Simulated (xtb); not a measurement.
# C5H8 (spiropentane): GFN2-xTB

Aim: the vertical ionisation energy of C5H8 (spiropentane) at GFN2-xTB, from 2 runs. 

The calculation is run with xtb 6.7.1.

6 further runs of the same task are left out: 6 set aside as unsound or not needed.

**Experimental background.**

NIST CCCBDB quotes, for the gas: mean polarisability 54.32 bohr³.

How close the calculation comes is told below.

## 1. The system as given

C5H8 has 13 atoms, charge 0, and is taken as a singlet. SMILES: `C1CC12CC2`. The coordinates come from a GFN2-xTB relaxation.

Bond lengths: C1–C2 1.514 Å, C1–C3 1.478 Å, C2–C3 1.478 Å, C3–C4 1.478 Å, C3–C5 1.478 Å, C4–C5 1.514 Å, C1–H6 1.081 Å, C1–H7 1.081 Å, C2–H8 1.081 Å, C2–H9 1.081 Å, C4–H10 1.081 Å, C4–H11 1.081 Å, C5–H12 1.081 Å, C5–H13 1.081 Å. Some angles: C1–C2–C3 59.2°, C2–C1–C3 59.2°, C1–C3–C2 61.6°, C1–C3–C4 137.6°, C1–C3–C5 137.6°, C2–C3–C4 137.5°, C2–C3–C5 137.5°, C4–C3–C5 61.6°, C3–C4–C5 59.2°, C3–C5–C4 59.2°.

## 2. Energy and forces at GFN2-xTB

input.xyz reads:

```xyz
13

C     -0.63370000     0.28275000     1.30553000
C     -1.02188000    -0.94128000     0.50355000
C      0.00038000     0.00053000     0.00049000
C      1.36801000    -0.07048000    -0.55569000
C      0.28803000     0.72929000    -1.25296000
H     -0.05379000     0.13937000     2.20624000
H     -1.34425000     1.09433000     1.37189000
H     -1.99370000    -0.95304000     0.03088000
H     -0.70375000    -1.90902000     0.86387000
H      1.69382000    -0.99343000    -1.01380000
H      2.16025000     0.46912000    -0.05670000
H     -0.11221000     0.34425000    -2.18012000
H      0.35280000     1.80761000    -1.22318000
```

Run with:

```bash
xtb input.xyz --gfn 2 --grad > run.log 2> xtb.err
```

Output:

```text
* xtb version 6.7.1
   ID    Z sym.   atoms
    1    6 C      1-5
    2    1 H      6-13

           -------------------------------------------------
          |                Calculation Setup                |
           -------------------------------------------------

          program call               : xtb input.xyz --gfn 2 --grad
          coordinate file            : input.xyz
          omp threads                :                     1

           -------------------------------------------------
          |                 G F N 2 - x T B                 |
           -------------------------------------------------

      * Hamiltonian:
        H0-scaling (s, p, d)           1.850000    2.230000    2.230000
        zeta-weighting                 0.500000
      * Dispersion:
        s8                             2.700000
        a1                             0.520000
        a2                             5.000000
        s9                             5.000000
      * Repulsion:
        kExp                           1.500000    1.000000
        rExp                           1.000000
      * Coulomb:
        alpha                          2.000000
        third order                    shell-resolved
        anisotropic                    true
        a3                             3.000000
        a5                             4.000000
        cn-shift                       1.200000
        cn-exp                         4.000000
        max-rad                        5.000000

          ...................................................
          :                      SETUP                      :
          :.................................................:
          :  # basis functions                  28          :
          :  # atomic orbitals                  28          :
          :  # shells                           18          :
          :  # electrons                        28          :
          :  max. iterations                   250          :
          :  Hamiltonian                  GFN2-xTB          :
          :  restarted?                      false          :
          :  GBSA solvation                  false          :
          :  PC potential                    false          :
          :  electronic temp.          300.0000000     K    :
          :  accuracy                    1.0000000          :
          :  -> integral cutoff          0.2500000E+02      :
          :  -> integral neglect         0.1000000E-07      :
          :  -> SCF convergence          0.1000000E-05 Eh   :
          :  -> wf. convergence          0.1000000E-03 e    :
          :  Broyden damping             0.4000000          :
          :  net charge                          0          :
          :  unpaired electrons                  0          :
          ...................................................

 iter      E             dE          RMSdq      gap      omega  full diag
   1    -14.9526851 -0.149527E+02  0.233E+00    9.80       0.0  T
   2    -14.9723389 -0.196538E-01  0.133E+00    9.76       1.0  T
   3    -14.9729037 -0.564809E-03  0.577E-01    9.72       1.0  T
   4    -14.9729192 -0.155511E-04  0.163E-01    9.74       1.0  T
   5    -14.9730852 -0.165979E-03  0.432E-02    9.73       1.0  T
   6    -14.9730853 -0.825998E-07  0.132E-03    9.73      21.1  T
   7    -14.9730853 -0.664631E-08  0.412E-04    9.73      67.3  T
   8    -14.9730853 -0.929390E-11  0.255E-05    9.73    1087.9  T

   *** convergence criteria satisfied after 8 iterations ***

         #    Occupation            Energy/Eh            Energy/eV
      -------------------------------------------------------------
         1        2.0000           -0.6489361             -17.6584
       ...           ...                  ...                  ...
         8        2.0000           -0.5062811             -13.7766
         9        2.0000           -0.4500284             -12.2459
        10        2.0000           -0.4467109             -12.1556
        11        2.0000           -0.4434717             -12.0675
        12        2.0000           -0.4092164             -11.1353
        13        2.0000           -0.4073146             -11.0836
        14        2.0000           -0.4073077             -11.0834 (HOMO)
        15                         -0.0498688              -1.3570 (LUMO)
        16                         -0.0498626              -1.3568
        17                          0.0740365               2.0146
        18                          0.1141930               3.1074
        19                          0.1142653               3.1093
       ...                                ...                  ...
        28                          0.4884268              13.2908
      -------------------------------------------------------------
                  HL-Gap            0.3574389 Eh            9.7264 eV
             Fermi-level           -0.2285883 Eh           -6.2202 eV

 SCC (total)                   0 d,  0 h,  0 min,  0.005 sec
 SCC setup                      ...        0 min,  0.000 sec (  1.611%)
 Dispersion                     ...        0 min,  0.000 sec (  1.603%)
 classical contributions        ...        0 min,  0.000 sec (  0.409%)
 integral evaluation            ...        0 min,  0.001 sec ( 15.348%)
 iterations                     ...        0 min,  0.002 sec ( 43.934%)
 molecular gradient             ...        0 min,  0.002 sec ( 34.981%)
 printout                       ...        0 min,  0.000 sec (  1.923%)

         :::::::::::::::::::::::::::::::::::::::::::::::::::::
         ::                     SUMMARY                     ::
         :::::::::::::::::::::::::::::::::::::::::::::::::::::
         :: total energy             -14.723304005421 Eh    ::
         :: gradient norm              0.000251341181 Eh/a0 ::
         :: HOMO-LUMO gap              9.726407522371 eV    ::
         ::.................................................::
         :: SCC energy               -14.973077020095 Eh    ::
         :: -> isotropic ES            0.002301387838 Eh    ::
         :: -> anisotropic ES          0.003625169716 Eh    ::
         :: -> anisotropic XC          0.009747578642 Eh    ::
         :: -> dispersion             -0.006386870679 Eh    ::
         :: repulsion energy           0.249773014674 Eh    ::
         :: add. restraining           0.000000000000 Eh    ::
         :: total charge               0.000000000000 e     ::
         :::::::::::::::::::::::::::::::::::::::::::::::::::::

           -------------------------------------------------
          |                Property Printout                |
           -------------------------------------------------

    * Orbital Energies and Occupations

         #    Occupation            Energy/Eh            Energy/eV
      -------------------------------------------------------------
         1        2.0000           -0.6489361             -17.6584
         2        2.0000           -0.6277187             -17.0811
         3        2.0000           -0.5658949             -15.3988
         4        2.0000           -0.5658844             -15.3985
         5        2.0000           -0.5423591             -14.7583
         6        2.0000           -0.5130788             -13.9616
         7        2.0000           -0.5130668             -13.9613
         8        2.0000           -0.5062811             -13.7766
         9        2.0000           -0.4500284             -12.2459
        10        2.0000           -0.4467109             -12.1556
        11        2.0000           -0.4434717             -12.0675
        12        2.0000           -0.4092164             -11.1353
        13        2.0000           -0.4073146             -11.0836
        14        2.0000           -0.4073077             -11.0834 (HOMO)
        15                         -0.0498688              -1.3570 (LUMO)
        16                         -0.0498626              -1.3568
        17                          0.0740365               2.0146
        18                          0.1141930               3.1074
        19                          0.1142653               3.1093
        20                          0.1813484               4.9347
        21                          0.2165697               5.8932
        22                          0.2167190               5.8972
        23                          0.2190470               5.9606
        24                          0.3225178               8.7762
        25                          0.3225814               8.7779
       ...                                ...                  ...
        28                          0.4884268              13.2908
      -------------------------------------------------------------
                  HL-Gap            0.3574389 Eh            9.7264 eV
             Fermi-level           -0.2285883 Eh           -6.2202 eV

     #   Z          covCN         q      C6AA      α(0)
     1   6 C        3.805    -0.069    21.822     6.650
     2   6 C        3.805    -0.069    21.823     6.650
     3   6 C        3.912     0.021    20.166     6.383
     4   6 C        3.805    -0.069    21.823     6.650
     5   6 C        3.805    -0.069    21.823     6.650
     6   1 H        0.926     0.032     2.557     2.501
     7   1 H        0.926     0.032     2.557     2.501
     8   1 H        0.926     0.032     2.558     2.501
     9   1 H        0.926     0.032     2.557     2.501
    10   1 H        0.926     0.032     2.557     2.501
    11   1 H        0.926     0.032     2.557     2.501
    12   1 H        0.926     0.032     2.557     2.501
    13   1 H        0.926     0.032     2.557     2.501

 Mol. C6AA /au·bohr⁶  :       1290.042608
 Mol. C8AA /au·bohr⁸  :      28531.111745
 Mol. α(0) /au        :         52.990084

Wiberg/Mayer (AO) data.
largest (>0.10) Wiberg bond orders for each atom

 ---------------------------------------------------------------------------
     #   Z sym  total        # sym  WBO       # sym  WBO       # sym  WBO
 ---------------------------------------------------------------------------
     1   6 C    3.942 --     3 C    0.980     7 H    0.978     6 H    0.978
                             2 C    0.964
     2   6 C    3.942 --     3 C    0.980     9 H    0.978     8 H    0.978
                             1 C    0.964
     3   6 C    3.928 --     1 C    0.980     4 C    0.980     5 C    0.980
                             2 C    0.980
     4   6 C    3.942 --     3 C    0.980    10 H    0.978    11 H    0.978
                             5 C    0.964
     5   6 C    3.942 --     3 C    0.980    13 H    0.978    12 H    0.978
                             4 C    0.964
     6   1 H    0.999 --     1 C    0.978
     7   1 H    0.999 --     1 C    0.978
     8   1 H    0.999 --     2 C    0.978
     9   1 H    0.999 --     2 C    0.978
    10   1 H    0.999 --     4 C    0.978
    11   1 H    0.999 --     4 C    0.978
    12   1 H    0.999 --     5 C    0.978
    13   1 H    0.999 --     5 C    0.978
 ---------------------------------------------------------------------------

Topologies differ in total number of bonds
Writing topology from bond orders to xtbtopo.mol

molecular dipole:
                 x           y           z       tot (Debye)
 q only:        0.000       0.000       0.000
   full:        0.000       0.000       0.000       0.000
molecular quadrupole (traceless):
                xx          xy          yy          xz          yz          zz
 q only:       -0.023      -0.043       0.066       0.114       0.046      -0.043
  q+dip:       -0.187      -0.342       0.541       0.943       0.376      -0.354
   full:       -0.163      -0.300       0.473       0.825       0.328      -0.310

           -------------------------------------------------
          | TOTAL ENERGY              -14.723304005421 Eh   |
          | GRADIENT NORM               0.000251341181 Eh/α |
          | HOMO-LUMO GAP               9.726407522371 eV   |
           -------------------------------------------------

------------------------------------------------------------------------
------------------------------------------------------------------------
 total:
 * wall-time:     0 d,  0 h,  0 min,  0.014 sec
 *  cpu-time:     0 d,  0 h,  0 min,  0.014 sec
 * ratio c/w:     1.000 speedup
 SCF:
 * wall-time:     0 d,  0 h,  0 min,  0.005 sec
 *  cpu-time:     0 d,  0 h,  0 min,  0.005 sec
 * ratio c/w:     1.000 speedup
```

Standard error:

```text
normal termination of xtb
```

It took 0.038 s on 1 thread of Intel Xeon Platinum 8375C at 2.90GHz (Ice Lake), shared host.

(Part 1 of 2 ends here.)
